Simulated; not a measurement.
According to PBE in a plane-wave PAW code, CuCl in the zinc blende structure (F-43m) relaxes to a = 5.423 Å. Cu has 4 nearest neighbours from 2.35 Å (tetrahedral); Cl has 4 nearest neighbours from 2.35 Å (tetrahedral). Its formation energy from the elements is -0.38 eV/atom, with no fitted shifts.

It is gapped at this level: 0.52 eV (direct). The valence maximum lies at Γ and the conduction minimum at Γ. Electrons at the band edge weigh 0.22 mₑ (isotropic).

An equation-of-state fit gives a bulk modulus of 48.9 GPa.

Measured, for comparison: gap (eV) 3.39 [0 K or low temperature; 2 K; as given in arXiv:1206.3780] against 0.52; a (Å) 5.409 [0 K or low temperature; extrapolated to low temperature; as given in arXiv:1206.3780] against 5.423; B₀ (GPa) 38.1 [temperature not stated; as given in Abhijith M. Gopakumar, M. K. Gupta, R. Mittal et al., Physical Chemistry Chemical Physics (2017), arXiv:1612.07068] against 48.9. The calculation is for a static lattice.

The PBE relaxation kept the symmetry of its start. No spin polarisation was allowed. The references are the lowest solids computed at this level, not always the standard phases (solids in place of the gases).

Potentials: the earlier of the program's two PAW sets.
